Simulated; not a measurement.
# Si₂N (quartet): PBE, r2SCAN, PBE0, B3LYP, r2SCANh over vertical spin and charge gaps and displaced geometries, cc-pVDZ

Aim: run Si₂N (quartet) with these functionals over vertical spin and charge gaps and displaced geometries, and hold them against the top wave-function level at the same points.

Method: cc-pVDZ, all electrons in the functionals; program: unnamed code, Gaussian basis.

Plan: PBE, r2SCAN, PBE0, B3LYP, r2SCANh, at charge 0, quartet; charge 0, doublet; charge 0, sextet; charge 1, triplet; charge 1, quintet; displaced geometry v1; displaced geometry v2 (not every functional at every point).

22 further runs of the same task are left out: 1 for a known fault of the program, 10 that didn't finish, 11 set aside as unsound or not needed. Runs told in other sessions of the task aren't counted.

### Step 1. The geometry

The geometry is a PBE0/def2-TZVP stationary point (not a proven minimum).

3 atoms, charge 0, spin multiplicity 4.

Atoms are counted from 1 here; the program's logs count them from 0.

Bond lengths: N1–Si2 1.661 Å, Si2–Si3 2.244 Å. Angles: N1–Si2–Si3 180.0°.

No dispersion term is added. B3LYP takes the VWN-RPA correlation.

The geometry shown and the zero of energy belong to the point charge 0, quartet. The yardstick, UCCSD(T), and other wave-function levels (R restricted, U unrestricted, valence and pair active spaces) come from earlier runs.

### Step 2. PBE, charge 0, quartet

in.yaml reads:

```yaml
crystal:
  periodic: [false, false, false]
  atoms:
    - {symbol: N, position_ang: [0.000000, 0.000000, -1.854900]}
    - {symbol: Si, position_ang: [0.000000, 0.000000, -0.194400]}
    - {symbol: Si, position_ang: [0.000000, 0.000000, 2.049300]}
basis:
  gaussian: {orbitals: cc-pVDZ}
magnetization: {spin_polarized: true, initial_magnetization: 3}
hamiltonian: {xc: {name: PBE}}
output: {orbitals: {seedname: orbitals}}
```

Started as:

```
$ dft run in.yaml --threads 1 --pin off --events-out ev --progress --plain --max-ram 2393MiB
```

The program printed, shortened:

```text
Functional definition: PBE
  name "PBE"
  cite "Perdew, Burke & Ernzerhof, Phys. Rev. Lett. 77, 3865 (1996) doi:10.1103/PhysRevLett.77.3865"
  parent pbe
[...]
506 factors; integrals over basis functions are off by at most 6.8e-4 eV
[...]
mean field -17229.93884482 eV, -633.1885736752 hartree, gradient 2.3e-6 eV, S^2 3.766449; 10 other end points of the search recorded, 0 dependent functions left out
reference -17229.93887305 eV, -633.1885747124 hartree; 19, 16 occupied and 31, 34 virtual orbitals, 506 factors
Total energy: -17229.93887305 eV, -633.1885747124 hartree
```

Wall time 10 s (1 thread of Arm Neoverse V1, shared host).

From the report: ⟨S²⟩ of the determinant 3.766 (pure quartet: 3.75).

### Step 3. PBE, charge 0, doublet

Changes to in.yaml since step 2:

```diff
@@ -8,3 +8,3 @@
   gaussian: {orbitals: cc-pVDZ}
-magnetization: {spin_polarized: true, initial_magnetization: 3}
+magnetization: {spin_polarized: true, initial_magnetization: 1}
 hamiltonian: {xc: {name: PBE}}
```

Launched as before.

The program printed, shortened:

```text
Functional definition: PBE
  name "PBE"
  cite "Perdew, Burke & Ernzerhof, Phys. Rev. Lett. 77, 3865 (1996) doi:10.1103/PhysRevLett.77.3865"
  parent pbe
[...]
506 factors; integrals over basis functions are off by at most 6.8e-4 eV
[...]
mean field -17230.78471043 eV, -633.2196586630 hartree, gradient 5.2e-6 eV, S^2 0.776969; 12 other end points of the search recorded, 0 dependent functions left out
reference -17230.78473730 eV, -633.2196596505 hartree; 18, 17 occupied and 32, 33 virtual orbitals, 506 factors
Total energy: -17230.78473730 eV, -633.2196596505 hartree
```

Run time: 12 s. Hardware: 1 thread of Arm Neoverse V1, shared host.

From the report: ⟨S²⟩ of the determinant 0.777 (pure doublet: 0.75).

From charge 0, quartet: -81.6 kJ/mol.

### Step 4. PBE, charge 0, sextet

Changes to in.yaml since step 3:

```diff
@@ -8,3 +8,3 @@
   gaussian: {orbitals: cc-pVDZ}
-magnetization: {spin_polarized: true, initial_magnetization: 1}
+magnetization: {spin_polarized: true, initial_magnetization: 5}
 hamiltonian: {xc: {name: PBE}}
```

Launched as before.

The program printed, shortened:

```text
Functional definition: PBE
  name "PBE"
  cite "Perdew, Burke & Ernzerhof, Phys. Rev. Lett. 77, 3865 (1996) doi:10.1103/PhysRevLett.77.3865"
  parent pbe
[...]
506 factors; integrals over basis functions are off by at most 6.8e-4 eV
[...]
mean field -17226.25973778 eV, -633.0533689852 hartree, gradient 5.9e-6 eV, S^2 8.755677; 15 other end points of the search recorded, 0 dependent functions left out
reference -17226.25976608 eV, -633.0533700253 hartree; 20, 15 occupied and 30, 35 virtual orbitals, 506 factors
Total energy: -17226.25976608 eV, -633.0533700253 hartree
```

Wall time 12 s (1 thread of Arm Neoverse V1, shared host).

From the report: ⟨S²⟩ of the determinant 8.756 (pure sextet: 8.75).

From charge 0, quartet: +355.0 kJ/mol.

### Step 5. PBE, charge 1, triplet

Changes to in.yaml since step 4:

```diff
@@ -8,3 +8,4 @@
   gaussian: {orbitals: cc-pVDZ}
-magnetization: {spin_polarized: true, initial_magnetization: 5}
+total_charge: 1
+magnetization: {spin_polarized: true, initial_magnetization: 2}
 hamiltonian: {xc: {name: PBE}}
```

The command is unchanged.

The program printed, shortened:

```text
Functional definition: PBE
  name "PBE"
  cite "Perdew, Burke & Ernzerhof, Phys. Rev. Lett. 77, 3865 (1996) doi:10.1103/PhysRevLett.77.3865"
  parent pbe
[...]
506 factors; integrals over basis functions are off by at most 6.8e-4 eV
[...]
mean field -17221.51756727 eV, -632.8790974333 hartree, gradient 8.3e-6 eV, S^2 2.037941; 12 other end points of the search recorded, 0 dependent functions left out
reference -17221.51759516 eV, -632.8790984583 hartree; 18, 16 occupied and 32, 34 virtual orbitals, 506 factors
Total energy: -17221.51759516 eV, -632.8790984583 hartree
```

Wall time 19 s (1 thread of Arm Neoverse V1, shared host).

From the report: ⟨S²⟩ of the determinant 2.038 (pure triplet: 2.00).

From charge 0, quartet: +812.5 kJ/mol.

### Step 6. PBE, charge 1, quintet

Changes to in.yaml since step 5:

```diff
@@ -9,3 +9,3 @@
 total_charge: 1
-magnetization: {spin_polarized: true, initial_magnetization: 2}
+magnetization: {spin_polarized: true, initial_magnetization: 4}
 hamiltonian: {xc: {name: PBE}}
```

Same command.

The program printed, shortened:

```text
Functional definition: PBE
  name "PBE"
  cite "Perdew, Burke & Ernzerhof, Phys. Rev. Lett. 77, 3865 (1996) doi:10.1103/PhysRevLett.77.3865"
  parent pbe
[...]
506 factors; integrals over basis functions are off by at most 6.8e-4 eV
[...]
mean field -17220.38193662 eV, -632.8373637767 hartree, gradient 6.4e-6 eV, S^2 6.014961; 7 other end points of the search recorded, 0 dependent functions left out
reference -17220.38196669 eV, -632.8373648818 hartree; 19, 15 occupied and 31, 35 virtual orbitals, 506 factors
Total energy: -17220.38196669 eV, -632.8373648818 hartree
```

It took 7 s on 1 thread of Arm Neoverse V1, shared host.

From the report: ⟨S²⟩ of the determinant 6.015 (pure quintet: 6.00).

From charge 0, quartet: +922.1 kJ/mol.

### Step 7. PBE, displaced geometry v1

in.yaml reads:

```yaml
crystal:
  periodic: [false, false, false]
  atoms:
    - {symbol: N, position_ang: [-0.015433, -0.009008, -1.833260]}
    - {symbol: Si, position_ang: [-0.016266, -0.025151, -0.183913]}
    - {symbol: Si, position_ang: [0.031698, 0.034159, 2.017173]}
basis:
  gaussian: {orbitals: cc-pVDZ}
magnetization: {spin_polarized: true, initial_magnetization: 3}
hamiltonian: {xc: {name: PBE}}
output: {orbitals: {seedname: orbitals}}
```

Launched as before.

The program printed, shortened:

```text
Functional definition: PBE
  name "PBE"
  cite "Perdew, Burke & Ernzerhof, Phys. Rev. Lett. 77, 3865 (1996) doi:10.1103/PhysRevLett.77.3865"
  parent pbe
[...]
506 factors; integrals over basis functions are off by at most 7.4e-4 eV
[...]
mean field -17229.88605057 eV, -633.1866335224 hartree, gradient 4.0e-6 eV, S^2 3.765981; 9 other end points of the search recorded, 0 dependent functions left out
reference -17229.88607890 eV, -633.1866345635 hartree; 19, 16 occupied and 31, 34 virtual orbitals, 506 factors
Total energy: -17229.88607890 eV, -633.1866345635 hartree
```

Wall time 42 s (1 thread of Arm Neoverse V1, shared host).

From the report: ⟨S²⟩ of the determinant 3.766 (pure quartet: 3.75).

From charge 0, quartet: +5.1 kJ/mol.

### Step 8. PBE, displaced geometry v2

in.yaml reads:

```yaml
crystal:
  periodic: [false, false, false]
  atoms:
    - {symbol: N, position_ang: [0.084376, 0.005225, -1.859902]}
    - {symbol: Si, position_ang: [-0.080498, 0.013599, -0.187809]}
    - {symbol: Si, position_ang: [-0.003878, -0.018825, 2.047711]}
basis:
  gaussian: {orbitals: cc-pVDZ}
magnetization: {spin_polarized: true, initial_magnetization: 3}
hamiltonian: {xc: {name: PBE}}
output: {orbitals: {seedname: orbitals}}
```

Same command.

The program printed, shortened:

```text
Functional definition: PBE
  name "PBE"
  cite "Perdew, Burke & Ernzerhof, Phys. Rev. Lett. 77, 3865 (1996) doi:10.1103/PhysRevLett.77.3865"
  parent pbe
[...]
506 factors; integrals over basis functions are off by at most 6.8e-4 eV
[...]
mean field -17229.95460066 eV, -633.1891526915 hartree, gradient 6.4e-6 eV, S^2 3.767724; 8 other end points of the search recorded, 0 dependent functions left out
reference -17229.95462928 eV, -633.1891537435 hartree; 19, 16 occupied and 31, 34 virtual orbitals, 506 factors
Total energy: -17229.95462928 eV, -633.1891537435 hartree
```

Wall time 28 s (1 thread of Arm Neoverse V1, shared host).

From the report: ⟨S²⟩ of the determinant 3.768 (pure quartet: 3.75).

From charge 0, quartet: -1.5 kJ/mol.

### Step 9. r2SCAN, charge 0, quartet

in.yaml reads:

```yaml
crystal:
  periodic: [false, false, false]
  atoms:
    - {symbol: N, position_ang: [0.000000, 0.000000, -1.854900]}
    - {symbol: Si, position_ang: [0.000000, 0.000000, -0.194400]}
    - {symbol: Si, position_ang: [0.000000, 0.000000, 2.049300]}
basis:
  gaussian: {orbitals: cc-pVDZ}
magnetization: {spin_polarized: true, initial_magnetization: 3}
hamiltonian: {xc: {name: r2SCAN}}
output: {forces: true}
```

The command is unchanged.

The program printed:

```text
Functional definition: r2SCAN
  name "r2SCAN"
  cite "Furness, Kaplan, Ning, Perdew & Sun, J. Phys. Chem. Lett. 11, 8208 (2020) doi:10.1021/acs.jpclett.0c02405"
  cite "Furness, Kaplan, Ning, Perdew & Sun, J. Phys. Chem. Lett. 11, 9248 (2020) doi:10.1021/acs.jpclett.0c03077"
  parent r2scan
  parameter k0 = 0.174
  parameter k1 = 0.065
  parameter a1 = 4.9479
  exchange = r2scan_x(k0 = k0, k1 = k1, a1 = a1)
  correlation = r2scan_c
506 factors; integrals over basis functions are off by at most 6.8e-4 eV
mean field evaluation 1: about -17218.5509 eV, gradient 5.6e1 eV
mean field evaluation 2: about -16993.6449 eV, gradient 1.3e2 eV
mean field evaluation 4: about -17231.9086 eV, gradient 2.2e1 eV
mean field evaluation 8: about -17237.1204 eV, gradient 3.9e0 eV
mean field evaluation 16: about -17237.3032 eV, gradient 5.8e-3 eV
mean field evaluation 32: about -17237.3032 eV, gradient 9.8e-6 eV
mean field evaluation 64: about -17236.9773 eV, gradient 5.8e0 eV
mean field -17237.30316768 eV, -633.4592075486 hartree, gradient 8.5e-6 eV, S^2 3.790524; 7 other end points of the search recorded, 0 dependent functions left out
the calculation of the forces begins
reference -17237.30317668 eV, -633.4592078792 hartree; 19, 16 occupied and 31, 34 virtual orbitals, 506 factors
Total energy: -17237.30317668 eV, -633.4592078792 hartree
Atom 0 at     0.000000     0.000000    -1.854900 Å, force     0.000000     0.000000    -1.235023 eV/Å
Atom 1 at     0.000000     0.000000    -0.194400 Å, force    -0.000000    -0.000000     1.012012 eV/Å
Atom 2 at     0.000000     0.000000     2.049300 Å, force     0.000000     0.000000     0.223010 eV/Å
Dipole moment:    -0.000000     0.000000     0.325792 e Å
```

Run time: 21 s. Hardware: 1 thread of Arm Neoverse V1, shared host.

From the report: ⟨S²⟩ of the determinant 3.791 (pure quartet: 3.75).

### Step 10. r2SCAN, charge 0, doublet

Changes to in.yaml since step 9:

```diff
@@ -8,3 +8,3 @@
   gaussian: {orbitals: cc-pVDZ}
-magnetization: {spin_polarized: true, initial_magnetization: 3}
+magnetization: {spin_polarized: true, initial_magnetization: 1}
 hamiltonian: {xc: {name: r2SCAN}}
```

Same command.

The program printed:

```text
Functional definition: r2SCAN
  name "r2SCAN"
  cite "Furness, Kaplan, Ning, Perdew & Sun, J. Phys. Chem. Lett. 11, 8208 (2020) doi:10.1021/acs.jpclett.0c02405"
  cite "Furness, Kaplan, Ning, Perdew & Sun, J. Phys. Chem. Lett. 11, 9248 (2020) doi:10.1021/acs.jpclett.0c03077"
  parent r2scan
  parameter k0 = 0.174
  parameter k1 = 0.065
  parameter a1 = 4.9479
  exchange = r2scan_x(k0 = k0, k1 = k1, a1 = a1)
  correlation = r2scan_c
506 factors; integrals over basis functions are off by at most 6.8e-4 eV
mean field evaluation 1: about -17217.9264 eV, gradient 5.8e1 eV
mean field evaluation 2: about -16968.7838 eV, gradient 1.3e2 eV
mean field evaluation 4: about -17219.0242 eV, gradient 4.7e1 eV
mean field evaluation 8: about -17237.7884 eV, gradient 1.3e0 eV
mean field evaluation 16: about -17237.8008 eV, gradient 1.8e-3 eV
mean field evaluation 32: about -17236.2379 eV, gradient 7.6e0 eV
mean field evaluation 64: about -17237.8589 eV, gradient 1.7e-3 eV
mean field evaluation 96: about -17237.4806 eV, gradient 3.9e0 eV
mean field evaluation 128: about -17237.9078 eV, gradient 2.2e-5 eV
mean field -17237.90775662 eV, -633.4814257824 hartree, gradient 2.2e-5 eV, S^2 1.236186; 15 other end points of the search recorded, 0 dependent functions left out
the calculation of the forces begins
reference -17237.90776541 eV, -633.4814261052 hartree; 18, 17 occupied and 32, 33 virtual orbitals, 506 factors
Total energy: -17237.90776541 eV, -633.4814261052 hartree
Atom 0 at     0.000000     0.000000    -1.854900 Å, force     0.000000    -0.000000     0.570265 eV/Å
Atom 1 at     0.000000     0.000000    -0.194400 Å, force    -0.000000    -0.000000    -0.945706 eV/Å
Atom 2 at     0.000000     0.000000     2.049300 Å, force     0.000000     0.000000     0.375442 eV/Å
Dipole moment:    -0.000000     0.000000     0.676546 e Å
```

Run time: 36 s. Hardware: 1 thread of Arm Neoverse V1, shared host.

From the report: ⟨S²⟩ of the determinant 1.236 (pure doublet: 0.75).

From charge 0, quartet: -58.3 kJ/mol.

### Step 11. r2SCAN, charge 0, sextet

Changes to in.yaml since step 10:

```diff
@@ -8,4 +8,3 @@
   gaussian: {orbitals: cc-pVDZ}
-magnetization: {spin_polarized: true, initial_magnetization: 1}
+magnetization: {spin_polarized: true, initial_magnetization: 5}
 hamiltonian: {xc: {name: r2SCAN}}
-output: {forces: true}
```

Launched as before.

The program printed, shortened:

```text
Functional definition: r2SCAN
  name "r2SCAN"
  cite "Furness, Kaplan, Ning, Perdew & Sun, J. Phys. Chem. Lett. 11, 8208 (2020) doi:10.1021/acs.jpclett.0c02405"
  cite "Furness, Kaplan, Ning, Perdew & Sun, J. Phys. Chem. Lett. 11, 9248 (2020) doi:10.1021/acs.jpclett.0c03077"
  parent r2scan
[...]
506 factors; integrals over basis functions are off by at most 6.8e-4 eV
[...]
mean field -17233.66378127 eV, -633.3254625647 hartree, gradient 3.6e-6 eV, S^2 8.787951; 12 other end points of the search recorded, 0 dependent functions left out
reference -17233.66379073 eV, -633.3254629125 hartree; 20, 15 occupied and 30, 35 virtual orbitals, 506 factors
Total energy: -17233.66379073 eV, -633.3254629125 hartree
```

Wall time 49 s (1 thread of Arm Neoverse V1, shared host).

From the report: ⟨S²⟩ of the determinant 8.788 (pure sextet: 8.75).

From charge 0, quartet: +351.1 kJ/mol.

### Step 12. r2SCAN, charge 1, triplet

Changes to in.yaml since step 11:

```diff
@@ -8,3 +8,4 @@
   gaussian: {orbitals: cc-pVDZ}
-magnetization: {spin_polarized: true, initial_magnetization: 5}
+total_charge: 1
+magnetization: {spin_polarized: true, initial_magnetization: 2}
 hamiltonian: {xc: {name: r2SCAN}}
```

Launched as before.

The program printed, shortened:

```text
Functional definition: r2SCAN
  name "r2SCAN"
  cite "Furness, Kaplan, Ning, Perdew & Sun, J. Phys. Chem. Lett. 11, 8208 (2020) doi:10.1021/acs.jpclett.0c02405"
  cite "Furness, Kaplan, Ning, Perdew & Sun, J. Phys. Chem. Lett. 11, 9248 (2020) doi:10.1021/acs.jpclett.0c03077"
  parent r2scan
[...]
506 factors; integrals over basis functions are off by at most 6.8e-4 eV
[...]
mean field -17228.67725523 eV, -633.1422111129 hartree, gradient 1.7e-5 eV, S^2 2.209116; 16 other end points of the search recorded, 0 dependent functions left out
reference -17228.67726462 eV, -633.1422114580 hartree; 18, 16 occupied and 32, 34 virtual orbitals, 506 factors
Total energy: -17228.67726462 eV, -633.1422114580 hartree
```

Run time: 32 s. Hardware: 1 thread of Arm Neoverse V1, shared host.

From the report: ⟨S²⟩ of the determinant 2.209 (pure triplet: 2.00).

From charge 0, quartet: +832.3 kJ/mol.

### Step 13. r2SCAN, charge 1, quintet

Changes to in.yaml since step 12:

```diff
@@ -9,3 +9,4 @@
 total_charge: 1
-magnetization: {spin_polarized: true, initial_magnetization: 2}
+magnetization: {spin_polarized: true, initial_magnetization: 4}
 hamiltonian: {xc: {name: r2SCAN}}
+output: {forces: true}
```

Launched as before.

The program printed:

```text
Functional definition: r2SCAN
  name "r2SCAN"
  cite "Furness, Kaplan, Ning, Perdew & Sun, J. Phys. Chem. Lett. 11, 8208 (2020) doi:10.1021/acs.jpclett.0c02405"
  cite "Furness, Kaplan, Ning, Perdew & Sun, J. Phys. Chem. Lett. 11, 9248 (2020) doi:10.1021/acs.jpclett.0c03077"
  parent r2scan
  parameter k0 = 0.174
  parameter k1 = 0.065
  parameter a1 = 4.9479
  exchange = r2scan_x(k0 = k0, k1 = k1, a1 = a1)
  correlation = r2scan_c
506 factors; integrals over basis functions are off by at most 6.8e-4 eV
mean field evaluation 1: about -17207.4582 eV, gradient 5.4e1 eV
mean field evaluation 2: about -16960.4324 eV, gradient 1.2e2 eV
mean field evaluation 4: about -17220.9198 eV, gradient 2.4e1 eV
mean field evaluation 8: about -17227.6593 eV, gradient 9.2e-1 eV
mean field evaluation 16: about -17227.6706 eV, gradient 5.3e-4 eV
mean field evaluation 32: about -17223.7054 eV, gradient 1.9e1 eV
mean field evaluation 64: about -17226.1868 eV, gradient 1.1e1 eV
mean field -17227.67611903 eV, -633.1054200362 hartree, gradient 2.6e-6 eV, S^2 6.045751; 4 other end points of the search recorded, 0 dependent functions left out
the calculation of the forces begins
reference -17227.67612883 eV, -633.1054203961 hartree; 19, 15 occupied and 31, 35 virtual orbitals, 506 factors
Total energy: -17227.67612883 eV, -633.1054203961 hartree
Atom 0 at     0.000000     0.000000    -1.854900 Å, force     0.000000    -0.000000    -1.327149 eV/Å
Atom 1 at     0.000000     0.000000    -0.194400 Å, force    -0.000000    -0.000000     1.569004 eV/Å
Atom 2 at     0.000000     0.000000     2.049300 Å, force     0.000000     0.000000    -0.241856 eV/Å
Dipole moment:    -0.000000     0.000000     0.696450 e Å
```

Run time: 23 s. Hardware: 1 thread of Arm Neoverse V1, shared host.

From the report: ⟨S²⟩ of the determinant 6.046 (pure quintet: 6.00).

From charge 0, quartet: +928.9 kJ/mol.

### Step 14. r2SCAN, displaced geometry v1

in.yaml reads:

```yaml
crystal:
  periodic: [false, false, false]
  atoms:
    - {symbol: N, position_ang: [-0.015433, -0.009008, -1.833260]}
    - {symbol: Si, position_ang: [-0.016266, -0.025151, -0.183913]}
    - {symbol: Si, position_ang: [0.031698, 0.034159, 2.017173]}
basis:
  gaussian: {orbitals: cc-pVDZ}
magnetization: {spin_polarized: true, initial_magnetization: 3}
hamiltonian: {xc: {name: r2SCAN}}
output: {forces: true}
```

The command is unchanged.

The program printed:

```text
Functional definition: r2SCAN
  name "r2SCAN"
  cite "Furness, Kaplan, Ning, Perdew & Sun, J. Phys. Chem. Lett. 11, 8208 (2020) doi:10.1021/acs.jpclett.0c02405"
  cite "Furness, Kaplan, Ning, Perdew & Sun, J. Phys. Chem. Lett. 11, 9248 (2020) doi:10.1021/acs.jpclett.0c03077"
  parent r2scan
  parameter k0 = 0.174
  parameter k1 = 0.065
  parameter a1 = 4.9479
  exchange = r2scan_x(k0 = k0, k1 = k1, a1 = a1)
  correlation = r2scan_c
506 factors; integrals over basis functions are off by at most 7.4e-4 eV
mean field evaluation 1: about -17218.5796 eV, gradient 5.6e1 eV
mean field evaluation 2: about -16994.9565 eV, gradient 1.3e2 eV
mean field evaluation 4: about -17231.8709 eV, gradient 2.3e1 eV
mean field evaluation 8: about -17237.0947 eV, gradient 5.5e-1 eV
mean field evaluation 16: about -17237.1015 eV, gradient 3.2e-2 eV
mean field evaluation 32: about -17237.2657 eV, gradient 2.0e-5 eV
mean field evaluation 64: about -17237.2657 eV, gradient 8.5e-6 eV
mean field evaluation 96: about -17237.2560 eV, gradient 1.0e0 eV
mean field -17237.26565797 eV, -633.4578290921 hartree, gradient 5.5e-10 eV, S^2 3.789750; 6 other end points of the search recorded, 0 dependent functions left out
the calculation of the forces begins
reference -17237.26566694 eV, -633.4578294217 hartree; 19, 16 occupied and 31, 34 virtual orbitals, 506 factors
Total energy: -17237.26566694 eV, -633.4578294217 hartree
Atom 0 at    -0.015433    -0.009008    -1.833260 Å, force    -0.011797    -0.004281    -1.692189 eV/Å
Atom 1 at    -0.016266    -0.025151    -0.183913 Å, force     0.004159    -0.001268     0.906642 eV/Å
Atom 2 at     0.031698     0.034159     2.017173 Å, force     0.007638     0.005549     0.785547 eV/Å
Dipole moment:    -0.006044    -0.012778     0.314805 e Å
```

It took 69 s on 1 thread of Arm Neoverse V1, shared host.

From the report: ⟨S²⟩ of the determinant 3.790 (pure quartet: 3.75).

From charge 0, quartet: +3.6 kJ/mol.

(Continued in part 2 of 3.)
